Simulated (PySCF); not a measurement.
# CH4Si (SMILES [CH][SiH3]) at UPBE0/STO-6G

Aim: the vertical ionisation energy of CH4Si at UPBE0/STO-6G, from 2 runs. Input form: a Python script.

The calculation is run with PySCF 2.14.0.

7 further runs of the same task are left out: 7 set aside as unsound or not needed.

## (1) Starting point

CH4Si has 6 atoms, charge 0, and is taken as a triplet. As SMILES, `[CH][SiH3]`. The coordinates come from a GFN2-xTB relaxation.

Bond lengths: C1–Si2 1.808 Å, C1–H3 1.070 Å, Si2–H4 1.473 Å, Si2–H5 1.473 Å, Si2–H6 1.464 Å. Angles: C1–Si2–H4 110.4°, C1–Si2–H5 110.4°, C1–Si2–H6 109.0°, Si2–C1–H3 147.9°, H4–Si2–H5 108.7°, H4–Si2–H6 109.2°, H5–Si2–H6 109.2°.

## (2) A single-point energy at UPBE0/STO-6G

calc.py reads:

```python
from pyscf import gto, dft

system = gto.Mole()
system.atom = '''
C      1.261033    -1.610368     1.388193
Si    -0.489250     0.764016    -0.337486
H      2.150300    -3.426999     1.381352
H     -2.917964    -0.270609    -1.218155
H      0.966500     1.626998    -2.546444
H     -0.970601     2.916962     1.332578
'''
system.max_memory = 1860
system.unit = 'bohr'
system.spin = 2
system.basis = 'sto-6g'
system.verbose = 4
system.build()

ks = dft.UKS(system)
ks.xc = 'pbe0'
ks.conv_tol = 1e-10
ks.grids.level = 5
ks.kernel()
if not ks.converged:
    ks = ks.newton().run(ks.mo_coeff, ks.mo_occ)

energy = ks.e_tot
print('Final energy', energy)
```

Command:

```console
$ OMP_NUM_THREADS=1 python calc.py
```

The program printed:

```text
PySCF version 2.14.0

[INPUT] num. atoms = 6
[INPUT] num. electrons = 24
[INPUT] charge = 0
[INPUT] spin (= nelec alpha-beta = 2S) = 2
[INPUT] symmetry False subgroup None
[INPUT] Mole.unit = bohr
[INPUT] Symbol           X                Y                Z      unit          X                Y                Z       unit  Magmom
[INPUT]  1 C      0.667309925818  -0.852170046795   0.734600099959 AA    1.261033000000  -1.610368000000   1.388193000000 Bohr   0.0
[INPUT]  2 Si    -0.258899950443   0.404299855978  -0.178589900205 AA   -0.489250000000   0.764016000000  -0.337486000000 Bohr   0.0
[INPUT]  3 H      1.137889756641  -1.813489772646   0.730979998659 AA    2.150300000000  -3.426999000000   1.381352000000 Bohr   0.0
[INPUT]  4 H     -1.544120051085  -0.143200115870  -0.644619865368 AA   -2.917964000000  -0.270609000000  -1.218155000000 Bohr   0.0
[INPUT]  5 H      0.511449774354   0.860970263812  -1.347520133684 AA    0.966500000000   1.626998000000  -2.546444000000 Bohr   0.0
[INPUT]  6 H     -0.513619930096   1.543589815520   0.705169909373 AA   -0.970601000000   2.916962000000   1.332578000000 Bohr   0.0

nuclear repulsion = 49.9894644294834
number of shells = 12
number of NR pGTOs = 108
number of NR cGTOs = 18
basis = sto-6g
ecp = {}

******** <class 'pyscf.dft.uks.UKS'> ********
method = UKS
initial guess = minao
damping factor = 0
level_shift factor = 0
DIIS = <class 'pyscf.scf.diis.CDIIS'>
diis_start_cycle = 1
diis_space = 8
diis_damp = 0
SCF conv_tol = 1e-10
SCF conv_tol_grad = None
SCF max_cycles = 50
direct_scf = True
direct_scf_tol = 1e-13
number electrons alpha = 13  beta = 11
XC library pyscf.dft.libxc version 7.0.0
    S. Lehtola, C. Steigemann, M. J.T. Oliveira, and M. A.L. Marques.,  SoftwareX 7, 1–5 (2018)
XC functionals = pbe0
radial grids:
    Treutler-Ahlrichs [JCP 102, 346 (1995); DOI:10.1063/1.469408] (M4) radial grids

becke partition: Becke, JCP 88, 2547 (1988); DOI:10.1063/1.454033
pruning grids: <function nwchem_prune>
grids dens level: 5
symmetrized grids: False
atomic radii adjust function: <function treutler_atomic_radii_adjust>
small_rho_cutoff = 0
Set gradient conv threshold to 1e-05
tot grids = 180696
init E= -328.28571984209
[... the frontier-level lines of each cycle are left out ...]


cycle= 1 E= -328.508571083229  delta_E= -0.223  |g|= 0.146  |ddm|=    2
cycle= 2 E= -328.5272019739  delta_E= -0.0186  |g|= 0.0795  |ddm|= 0.381
cycle= 3 E= -328.532116594841  delta_E= -0.00491  |g|= 0.0114  |ddm|= 0.149
cycle= 4 E= -328.532320810399  delta_E= -0.000204  |g|= 0.0017  |ddm|= 0.0348
cycle= 5 E= -328.532325409334  delta_E= -4.6e-06  |g|= 0.000334  |ddm|= 0.00528
cycle= 6 E= -328.532325568816  delta_E= -1.59e-07  |g|= 9.84e-05  |ddm|= 0.00105
cycle= 7 E= -328.532325579039  delta_E= -1.02e-08  |g|= 2.4e-05  |ddm|= 0.000221
cycle= 8 E= -328.532325580032  delta_E= -9.93e-10  |g|= 4.22e-06  |ddm|= 8.72e-05
cycle= 9 E= -328.532325580063  delta_E= -3.12e-11  |g|= 9.98e-07  |ddm|= 1.58e-05
Extra cycle  E= -328.532325580065  delta_E= -1.82e-12  |g|= 3.88e-07  |ddm|= 2.98e-06
converged SCF energy = -328.532325580065  <S^2> = 2.0112015  2S+1 = 3.0074584
Final energy -328.5323255800652
```

Run time: 4.8 s. Hardware: 1 thread of Arm Neoverse V1, shared host; peak memory 0.2 GiB.

## (3) The doublet cation, same level

input.py reads:

```python
from pyscf import gto, dft

mol = gto.Mole()
mol.atom = '''
C        0.667310      -0.852170       0.734600
Si      -0.258900       0.404300      -0.178590
H        1.137890      -1.813490       0.730980
H       -1.544120      -0.143200      -0.644620
H        0.511450       0.860970      -1.347520
H       -0.513620       1.543590       0.705170
'''
mol.basis = 'sto-6g'
mol.verbose = 4
mol.spin = 1
mol.charge = 1
mol.max_memory = 1860
mol.build()

mf = dft.UKS(mol, xc='pbe0')
mf.conv_tol = 1e-10
mf.grids.level = 5
mf.kernel()
if not mf.converged:
    mf = mf.newton().run(mf.mo_coeff, mf.mo_occ)

energy = mf.e_tot
print('E(%s) = %.9f' % ('PBE0', energy))
```

Command:

```console
$ OMP_NUM_THREADS=1 python input.py
```

The program printed:

```text
PySCF version 2.14.0

[INPUT] num. atoms = 6
[INPUT] num. electrons = 23
[INPUT] charge = 1
[INPUT] spin (= nelec alpha-beta = 2S) = 1
[INPUT] symmetry False subgroup None
[INPUT] Mole.unit = angstrom
[INPUT] Symbol           X                Y                Z      unit          X                Y                Z       unit  Magmom
[INPUT]  1 C      0.667310000000  -0.852170000000   0.734600000000 AA    1.261033140184  -1.610367911571   1.388192811105 Bohr   0.0
[INPUT]  2 Si    -0.258900000000   0.404300000000  -0.178590000000 AA   -0.489250093650   0.764016272162  -0.337486188586 Bohr   0.0
[INPUT]  3 H      1.137890000000  -1.813490000000   0.730980000000 AA    2.150300459881  -3.426999429637   1.381352002535 Bohr   0.0
[INPUT]  4 H     -1.544120000000  -0.143200000000  -0.644620000000 AA   -2.917963903463  -0.270608781038  -1.218155254417 Bohr   0.0
[INPUT]  5 H      0.511450000000   0.860970000000  -1.347520000000 AA    0.966500426409   1.626997501467  -2.546443747374 Bohr   0.0
[INPUT]  6 H     -0.513620000000   1.543590000000   0.705170000000 AA   -0.970601132099   2.916962348617   1.332578171260 Bohr   0.0

nuclear repulsion = 49.9894615932639
number of shells = 12
number of NR pGTOs = 108
number of NR cGTOs = 18
basis = sto-6g
ecp = {}

******** <class 'pyscf.dft.uks.UKS'> ********
method = UKS
initial guess = minao
damping factor = 0
level_shift factor = 0
DIIS = <class 'pyscf.scf.diis.CDIIS'>
diis_start_cycle = 1
diis_space = 8
diis_damp = 0
SCF conv_tol = 1e-10
SCF conv_tol_grad = None
SCF max_cycles = 50
direct_scf = True
direct_scf_tol = 1e-13
number electrons alpha = 12  beta = 11
XC library pyscf.dft.libxc version 7.0.0
    S. Lehtola, C. Steigemann, M. J.T. Oliveira, and M. A.L. Marques.,  SoftwareX 7, 1–5 (2018)
XC functionals = pbe0
radial grids:
    Treutler-Ahlrichs [JCP 102, 346 (1995); DOI:10.1063/1.469408] (M4) radial grids

becke partition: Becke, JCP 88, 2547 (1988); DOI:10.1063/1.454033
pruning grids: <function nwchem_prune>
grids dens level: 5
symmetrized grids: False
atomic radii adjust function: <function treutler_atomic_radii_adjust>
small_rho_cutoff = 0
Set gradient conv threshold to 1e-05
tot grids = 180696
init E= -328.285719608648
[... the frontier-level lines of each cycle are left out ...]

cycle= 1 E= -328.202880959819  delta_E= 0.0828  |g|= 0.203  |ddm|=  1.9
cycle= 2 E= -328.131312532326  delta_E= 0.0716  |g|= 0.347  |ddm|= 0.878
cycle= 3 E= -328.243211449967  delta_E= -0.112  |g|= 0.0465  |ddm|= 0.586
cycle= 4 E= -328.245178101607  delta_E= -0.00197  |g|= 0.00837  |ddm|= 0.0918
cycle= 5 E= -328.245268601059  delta_E= -9.05e-05  |g|= 0.0017  |ddm|= 0.0203
cycle= 6 E= -328.245282023825  delta_E= -1.34e-05  |g|= 0.000837  |ddm|= 0.00854
cycle= 7 E= -328.245286944637  delta_E= -4.92e-06  |g|= 0.000429  |ddm|= 0.00667
cycle= 8 E= -328.24528790224  delta_E= -9.58e-07  |g|= 0.00011  |ddm|= 0.00338
cycle= 9 E= -328.245287960877  delta_E= -5.86e-08  |g|= 3.13e-05  |ddm|= 0.00103
cycle= 10 E= -328.245287962105  delta_E= -1.23e-09  |g|= 2.71e-06  |ddm|= 7.93e-05
cycle= 11 E= -328.24528796213  delta_E= -2.51e-11  |g|= 1.1e-06  |ddm|= 1.33e-05
Extra cycle  E= -328.245287962138  delta_E= -8.3e-12  |g|= 8.75e-07  |ddm|= 8.06e-06
converged SCF energy = -328.245287962138  <S^2> = 0.75978503  2S+1 = 2.0097612
E(PBE0) = -328.245287962
```

Run time: 5.4 s. Hardware: 1 thread of Arm Neoverse V1, shared host; peak memory 0.2 GiB.

## (4) What came out

At UPBE0/STO-6G:

| quantity | value |
| --- | --- |
| triplet CH4Si: total energy | -328.53233 Eh |
| triplet CH4Si: dipole moment | 0.27 D |
| triplet CH4Si: HOMO energy (highest over α and β) | -4.31 eV |
| triplet CH4Si: LUMO energy (lowest over α and β) | 2.66 eV |
| triplet CH4Si: ⟨S²⟩ | 2.011 |
| doublet cation: total energy | -328.24529 Eh |
| doublet cation: HOMO energy (highest over α and β) | -14.32 eV |
| doublet cation: LUMO energy (lowest over α and β) | -10.97 eV |
| doublet cation: ⟨S²⟩ | 0.760 |
| vertical ionisation energy (to the doublet cation) | 7.811 eV |

In words: The vertical ionisation energy comes to 7.81 eV (754 kJ/mol). In a minimal basis such a difference can be off by several eV, whatever the method.
